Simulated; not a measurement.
# LiSi− (triplet): correlated methods under varied settings, part 2 of 2

Gaussian basis; the settings change from run to run. The steps go on from the part before.

## Step 5: CASSCF(6,5)/6-31++G**

in.yaml

```yaml
crystal:
  periodic: [false, false, false]
  atoms:
    - {symbol: Si, position_ang: [0.000000, 0.000000, 0.000000]}
    - {symbol: Li, position_ang: [0.000000, 0.000000, 2.441500]}
basis:
  gaussian: {orbitals: "6-31++G**"}
total_charge: -1
magnetization: {spin_polarized: false, initial_magnetization: 2}
correlation: {active_space: {window: {electrons: 6, orbitals: 5}}}
accuracy: high
output: {forces: true}
```

Run with:

```
dft run in.yaml --threads 1 --pin off --events-out ev --progress --plain --max-ram 2393MiB
```

Log:

```text
Functional definition: HF
  name "HF"
  cite "Fock, Z. Phys. 61, 126 (1930) doi:10.1007/BF01340294"
  parent pbe
  exchange = exact_x
  correlation = 0
680 factors; integrals over basis functions are off by at most 3.4e-9 eV
mean field evaluation 1: about -8051.4597 eV, gradient 2.4e1 eV
mean field evaluation 2: about -8051.6755 eV, gradient 2.4e1 eV
mean field evaluation 4: about -8061.5782 eV, gradient 8.3e0 eV
mean field evaluation 8: about -8061.6639 eV, gradient 3.2e0 eV
mean field evaluation 16: about -8062.3884 eV, gradient 3.4e-3 eV
mean field evaluation 32: about -8062.1961 eV, gradient 1.3e-1 eV
mean field evaluation 64: about -8061.5116 eV, gradient 1.8e0 eV
mean field evaluation 96: about -8061.4574 eV, gradient 1.8e-7 eV
mean field evaluation 128: about -8062.3157 eV, gradient 8.5e-1 eV
mean field evaluation 160: about -8062.3879 eV, gradient 7.8e-2 eV
mean field evaluation 192: about -8061.8106 eV, gradient 5.8e-1 eV
mean field evaluation 224: about -8054.8023 eV, gradient 1.9e1 eV
mean field evaluation 256: about -8061.5514 eV, gradient 3.2e0 eV
mean field evaluation 288: about -8062.1256 eV, gradient 1.8e0 eV
mean field evaluation 320: about -8061.4574 eV, gradient 1.7e-8 eV
mean field -8062.38842237 eV, -296.2873096388 hartree, gradient 1.9e-8 eV, S^2 2.000000; 18 other end points of the search recorded, 0 dependent functions left out
reference -8062.38842237 eV, -296.2873096388 hartree; 10, 8 occupied and 32, 34 virtual orbitals, 680 factors
state -8063.59146480 eV, -296.3315206329 hartree
the calculation of the forces begins
Total energy: -8063.59146480 eV, -296.3315206329 hartree
Atom 0 at     0.000000     0.000000     0.000000 Å, force     0.000000    -0.000000    -0.601574 eV/Å
Atom 1 at     0.000000     0.000000     2.441500 Å, force    -0.000000     0.000000     0.601574 eV/Å
Dipole moment:    -0.000000     0.000000    -1.628045 e Å
```

Run time: 3.4 s. Hardware: 1 thread of AMD EPYC 7B13, shared host.

From the report: 100 determinants; active occupations 2.00, 1.35, 1.00, 1.00, 0.65.

## Step 6: BCCD(T)/cc-pVTZ

in.yaml

```yaml
crystal:
  periodic: [false, false, false]
  atoms:
    - {symbol: Si, position_ang: [0.000000, 0.000000, 0.000000]}
    - {symbol: Li, position_ang: [0.000000, 0.000000, 2.441500]}
basis:
  gaussian: {orbitals: cc-pVTZ}
total_charge: -1
magnetization: {spin_polarized: true, initial_magnetization: 2}
hamiltonian: {xc: {name: PBE0}}
correlation: {method: bccd_t, electrons: outside_noble_gas}
```

The command is unchanged.

Log:

```text
Functional definition: PBE0
  name "PBE0"
  cite "Adamo & Barone, J. Chem. Phys. 110, 6158 (1999) doi:10.1063/1.478522"
  cite "Perdew, Burke & Ernzerhof, Phys. Rev. Lett. 77, 3865 (1996) doi:10.1103/PhysRevLett.77.3865"
  parent pbe
  parameter a = 0.25
  parameter kappa = 0.804
  parameter beta = 0.06672455060314922
  exchange = (1 - a)*pbe_x(kappa = kappa, mu = beta*pi^2/3) + a*exact_x
  correlation = pbe_c(beta = beta)
374 factors; integrals over basis functions are off by at most 1.6e-3 eV
mean field evaluation 1: about -8074.3422 eV, gradient 1.2e1 eV
mean field evaluation 2: about -8074.4382 eV, gradient 1.2e1 eV
mean field evaluation 4: about -8076.2972 eV, gradient 4.3e0 eV
mean field evaluation 8: about -8076.7511 eV, gradient 8.7e-1 eV
mean field evaluation 16: about -8076.8386 eV, gradient 1.9e-2 eV
mean field evaluation 32: about -8056.6692 eV, gradient 3.0e1 eV
mean field evaluation 64: about -8076.6378 eV, gradient 1.4e0 eV
mean field evaluation 96: about -8076.5927 eV, gradient 2.1e-3 eV
mean field evaluation 128: about -8075.9688 eV, gradient 2.3e-1 eV
mean field -8076.83857752 eV, -296.8183430459 hartree, gradient 3.9e-6 eV, S^2 2.681885; 10 other end points of the search recorded, 0 dependent functions left out
6 core orbitals not correlated: weight in the atoms' cores, before any rotation towards them, 1.000 or more for the frozen orbitals, at most 0.000 for the correlated occupied ones
reference -8063.87396238 eV, -296.3419022275 hartree; 4, 2 occupied and 54, 56 virtual orbitals, 374 factors
second order -2.43137899 eV of doubles, -0.12231029 eV of singles
cycle   1  -2.83478983 eV  change   -2.8e-1 eV  update   6.4e-2
cycle   2  -2.92894335 eV  change   -9.4e-2 eV  update   2.3e-2
cycle   3  -2.95931131 eV  change   -3.0e-2 eV  update   1.1e-2
cycle   4  -2.96125775 eV  change   -1.9e-3 eV  update   5.3e-3
cycle   5  -2.96174906 eV  change   -4.9e-4 eV  update   3.4e-3
cycle   6  -2.96179166 eV  change   -4.3e-5 eV  update   2.7e-3
cycle   7  -2.96291625 eV  change   -1.1e-3 eV  update   2.1e-3
cycle   8  -2.96314625 eV  change   -2.3e-4 eV  update   1.4e-3
cycle   9  -2.96306175 eV  change    8.4e-5 eV  update   7.1e-4
cycle  10  -2.96309427 eV  change   -3.3e-5 eV  update   4.1e-4
cycle  11  -2.96312550 eV  change   -3.1e-5 eV  update   2.3e-4
cycle  12  -2.96312187 eV  change    3.6e-6 eV  update   1.2e-4
cycle  13  -2.96311040 eV  change    1.1e-5 eV  update   6.8e-5
cycle  14  -2.96310058 eV  change    9.8e-6 eV  update   4.3e-5
cycle  15  -2.96309635 eV  change    4.2e-6 eV  update   2.6e-5
cycle  16  -2.96309989 eV  change   -3.5e-6 eV  update   1.7e-5
cycle  17  -2.96310095 eV  change   -1.1e-6 eV  update   8.4e-6
cycle  18  -2.96310073 eV  change    2.2e-7 eV  update   4.4e-6
perturbative correction -0.16122507 eV, -0.0059249120 hartree
Total energy: -8066.99828819 eV, -296.4567190830 hartree
```

It took 10 s on 1 thread of AMD EPYC 7B13, shared host.

From the report: ⟨S²⟩ of the determinant 2.682 (pure triplet: 2.00); correlation -3.1243 eV; largest double amplitude 0.06. The determinant of BCCD(T) (⟨S²⟩ 2.68) is far from a pure spin state, so its energy mixes those of several spin states; that is harmless only where they are near-degenerate.

## Step 7: CISD/def2-SVPD

in.yaml

```yaml
crystal:
  periodic: [false, false, false]
  atoms:
    - {symbol: Si, position_ang: [0.000000, 0.000000, 0.000000]}
    - {symbol: Li, position_ang: [0.000000, 0.000000, 2.441500]}
basis:
  gaussian: {orbitals: def2-SVPD}
total_charge: -1
magnetization: {spin_polarized: false, initial_magnetization: 2}
hamiltonian: {pseudopotentials: {relativity: none}}
correlation: {active_space: {ras: {orbitals: [8, 2, 26], electrons: 18, max_holes: 2, max_particles: 2}, fixed_orbitals: true}}
accuracy: high
output: {forces: true}
```

The command is unchanged.

Log:

```text
Functional definition: HF
  name "HF"
  cite "Fock, Z. Phys. 61, 126 (1930) doi:10.1007/BF01340294"
  parent pbe
  exchange = exact_x
  correlation = 0
647 factors; integrals over basis functions are off by at most 3.7e-9 eV
mean field evaluation 1: about -8054.8052 eV, gradient 1.9e1 eV
mean field evaluation 2: about -8055.0325 eV, gradient 1.8e1 eV
mean field evaluation 4: about -8059.7185 eV, gradient 4.4e0 eV
mean field evaluation 8: about -8059.9669 eV, gradient 4.1e-1 eV
mean field evaluation 16: about -8059.9762 eV, gradient 1.2e-8 eV
mean field evaluation 32: about -8059.8404 eV, gradient 1.8e-2 eV
mean field evaluation 64: about -8059.3656 eV, gradient 2.3e-7 eV
mean field evaluation 96: about -8059.6033 eV, gradient 1.1e0 eV
mean field evaluation 128: about -8059.8996 eV, gradient 8.9e-1 eV
mean field evaluation 160: about -8059.3656 eV, gradient 4.2e-6 eV
mean field evaluation 192: about -8059.0520 eV, gradient 2.8e0 eV
mean field evaluation 224: about -8054.8052 eV, gradient 1.9e1 eV
mean field -8059.97617953 eV, -296.1986613498 hartree, gradient 4.4e-8 eV, S^2 2.000000; 15 other end points of the search recorded, 0 dependent functions left out
reference -8059.97617953 eV, -296.1986613498 hartree; 10, 8 occupied and 26, 28 virtual orbitals, 647 factors
state -8063.31346769 eV, -296.3213044275 hartree
the calculation of the forces begins
Total energy: -8063.31346769 eV, -296.3213044275 hartree
Atom 0 at     0.000000     0.000000     0.000000 Å, force     0.000000     0.000000    -0.493933 eV/Å
Atom 1 at     0.000000     0.000000     2.441500 Å, force    -0.000000    -0.000000     0.493933 eV/Å
Dipole moment:    -0.000000    -0.000000    -0.769796 e Å
```

It took 26 s on 1 thread of AMD EPYC 7B13, shared host.

From the report: 95,096 determinants.

## Step 8: The runs in one table

```tsv
level	correlated	functions	energy (eV)	time
MP2 on UHF/aug-cc-pVDZ (beside a point charge)	all	50	-8063.7434	2.4 s
CCSDT(Q)/B/STO-3G (on PBE0 orbitals)	outside noble gas	14	-7967.3372	4.8 s
CCSDT(Q)/B on ROHF/6-31G	outside noble gas	22	-8064.1819	3.8 s
CASSCF(6,5)/6-31++G**		42	-8063.5915	3.4 s
BCCD(T)/cc-pVTZ (on PBE0 orbitals)	outside noble gas	64	-8066.9983	10 s
CISD/def2-SVPD	all	36	-8063.3135	26 s
```

## Step 9: Results

What follows sums up all 2 parts.

| quantity | value |
| --- | --- |
| runs | 6 |
| quickest | MP2 on UHF/aug-cc-pVDZ (beside a point charge), 2.4 s |
| slowest | CISD/def2-SVPD, 26 s |

Total energies in different bases, with other cores or another treatment of relativity can't be set against each other. CISD/def2-SVPD took 11 times as long as MP2 on UHF/aug-cc-pVDZ (beside a point charge); the jobs differ in more than the method.
